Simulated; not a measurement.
A run. Input:

Input:
```yaml
crystal:
  lattice:
    - [0.0, 3.0129633195, 3.0129633195]
    - [3.0129633195, 0.0, 3.0129633195]
    - [3.0129633195, 3.0129633195, 0.0]
  atoms:
    - { symbol: As, position: [0.75, 0.75, 0.75] }
    - { symbol: In, position: [0.0, 0.0, 0.0] }
kpoints:
  mp_grid: { grid: [12, 12, 12] }
hamiltonian:
  xc: lda
  pseudopotentials: { kind: paw }
scf:
  occupations: { method: fermi_dirac, width: 0.1 }
phonons:
  method: dfpt
  response_accuracy: low
  eigenvectors: true
  rigid_motions: translations
```

Output (shortened):

```
Pseudopotential: As, paw, valence charge 15
Pseudopotential: In, paw, valence charge 13
Functional definition: SPW92
Crystal: 2 atoms, lattice volume = 54.703 Å³
Basis set: ecut = 420 eV, 1067 PW (Γ), exchange–correlation on 60×60×60 points (8 copies of the dense FFT grid, shifted against one another)
Bands: 18, of which v1, the nominal top of the filled ones, is band 14 counted from 1 (13 counted from 0)
Symmetry: 24 space group operations
k-points: 163 of 1728 (irreducible under 8 space group operations, time reversal used)
SCF iter   1: F=—  HF=-10231.254608 eV  |F-HF|=—  |Δ(HF+E_count)|=         —  Δρ=7.05e-3  dr2=2.21e-2  ethr=1.77e-3  ⟨swp⟩=5.6  Hψ=14809  notcnv=0
preconditioner: auto → none
SCF iter   2: F=—  HF=-10231.246572 eV  |F-HF|=—  |Δ(HF+E_count)|=   8.04e-3  Δρ=2.42e-3  dr2=1.48e-3  ethr=7.88e-5  ⟨swp⟩=2.7  Hψ=5956  notcnv=0
SCF iter   3: F=—  HF=-10231.246359 eV  |F-HF|=—  |Δ(HF+E_count)|=   2.13e-4  Δρ=7.52e-4  dr2=2.10e-4  ethr=5.29e-6  ⟨swp⟩=2.9  Hψ=5665  notcnv=0
SCF iter   4: F=—  HF=-10231.246322 eV  |F-HF|=—  |Δ(HF+E_count)|=   3.67e-5  Δρ=2.43e-4  dr2=1.96e-5  ethr=7.51e-7  ⟨swp⟩=2.7  Hψ=5191  notcnv=0
SCF iter   5: F=—  HF=-10231.246319 eV  |F-HF|=—  |Δ(HF+E_count)|=   3.60e-6  Δρ=1.93e-5  dr2=1.53e-7  ethr=7.01e-8  ⟨swp⟩=2.2  Hψ=4143  notcnv=0
SCF iter   6: F=—  HF=-10231.246319 eV  |F-HF|=—  |Δ(HF+E_count)|=   1.44e-7  Δρ=4.79e-6  dr2=1.20e-8  ethr=5.47e-10  ⟨swp⟩=2.3  Hψ=4331  notcnv=0
SCF iter   7: F=—  HF=-10231.246319 eV  |F-HF|=—  |Δ(HF+E_count)|=   1.07e-9  Δρ=5.78e-7  dr2=1.11e-10  ethr=4.27e-11  ⟨swp⟩=2.1  Hψ=3486  notcnv=0
SCF iter   8: F=-10231.246319 eV  HF=-10231.246319 eV  |F-HF|=1.82e-12  |Δ(HF+E_count)|=  1.64e-11  Δρ=5.94e-8  dr2=8.33e-13  ethr=1.00e-12  ⟨swp⟩=6.0  Hψ=13209  notcnv=0
the last iteration of the SCF fills more bands at one k-point than at another …
SCF 1 converged in 8 iterations: F = -10231.246319 eV  dr2 = 8.33e-13
DFPT response loops at Γ: preconditioner auto → Kerker (q_TF=auto, 2.440 Å⁻¹) (partly filled bands, converged f_vac=0.086) …
SCF converged after 8 iterations
Free energy (F): -10231.246319 eV
Harris-Foulkes:  -10231.246319 eV  (|F-HF|=1.82e-12)
Internal energy: -10231.245555 eV  (E = F + TS)
E sigma→0 (E₀):  -10231.245937 eV
Entropy (-TS):   -0.000763 eV (-0.382 meV/atom)
Fermi energy:    7.940621 eV
--- Per-component energies (eV) ---
  E_band       = -318.879773
  E_kinetic    = 348.495049
  E_local      = -3271.387282  (includes V_loc(G=0)·N_el)
  E_nonlocal   = -295.002859
  E_hartree    = 1578.675507
  E_xc         = -292.600798
  E_vxc        = -180.854454  (∫ρ·V_xc dr)
  E_paw        = -5769.759909  (= ΣΔE_a)
  E_vpaw       = -77.481238  (= ΣTr[D̂ρ^β])
  E_aug_tail   = 0.000036  (compensation charges beyond the density's cutoff)
  E_ewald      = -2532.025064
  E_core_change = 2.359766  (= ΣΔE_core)
  E_smearing   = -0.000763  (= −TS)
  E_closure    = 0.000000  (closes the sum)
  Σ components = -10231.246319   (vs F -10231.246319, Δ=0.00e0)
  [band-id]    e_kinetic+e_local+e_nonlocal+2·e_hartree+e_vxc+e_vpaw+e_augmentation_tail = -318.879735   (vs E_band -318.879773, Δ=3.77e-5)
--- Band table (eV; the first three rows and the last of 163) ---
  k-point 0: bands = ["-27.4906", "-27.4906", "-27.4906", "-27.4822", "-27.4822", "-6.6851", "-6.6851", "-6.6851", "-6.5520", "-6.5520", "-4.3327", "7.2860", "7.6739", "7.6739", "7.6739", "11.5133", "11.5133", "11.5133"]
  k-point 1: bands = ["-27.4906", "-27.4906", "-27.4906", "-27.4821", "-27.4821", "-6.6956", "-6.6822", "-6.6822", "-6.5521", "-6.5521", "-4.2579", "6.3043", "7.5794", "7.5794", "8.3953", "11.5361", "11.6513", "11.6513"]
  k-point 2: bands = ["-27.4906", "-27.4905", "-27.4905", "-27.4821", "-27.4821", "-6.7232", "-6.6747", "-6.6747", "-6.5521", "-6.5521", "-4.0423", "5.0717", "7.3506", "7.3506", "8.7977", "11.9025", "11.9657", "11.9657"]
  k-point 162: bands = ["-27.4906", "-27.4906", "-27.4901", "-27.4821", "-27.4818", "-6.8596", "-6.6322", "-6.6068", "-6.5689", "-6.5438", "-2.2152", "1.8475", "4.6514", "4.7249", "11.8350", "11.8921", "12.5713", "13.6606"]
--- Phonons (Γ-DFPT): 2 representative perturbations + reference, on 163 of 1728 k-points (Σ response iterations 6) ---
  ASR residual: 1.995e-4 → 0.000e0 eV/Å²; symmetrization residual: 1.296e-4 eV/Å²
  ASR residual per site (eV/Å²): 2.00e-4 1.96e-4
  Γ frequencies (cm⁻¹): 0.00 0.00 0.00 215.04 215.04 215.04
  non-analytic LO–TO correction: not included (Born effective charges unavailable; polar crystals: no LO–TO splitting at Γ)
```

Cost: very roughly 60 core-seconds on shared cores.

Space group F-43m (zinc blende). Symmetry was held in the LDA relaxation; of distortions, only those at the zone centre were tested. The measured gap is 0.44 eV (E0, Γ; static lattice; as given in arXiv:2302.06325), which this level misses. As this level gives no gap, phonon frequencies hold no LO–TO term and depend on the k-mesh and smearing (Fermi–Dirac, 0.1 eV here). Scalar-relativistic: spin–orbit coupling is off unless named, which matters more the heavier the elements.

Potentials: the later of the program's two PAW sets.

The program is a plane-wave DFT code.
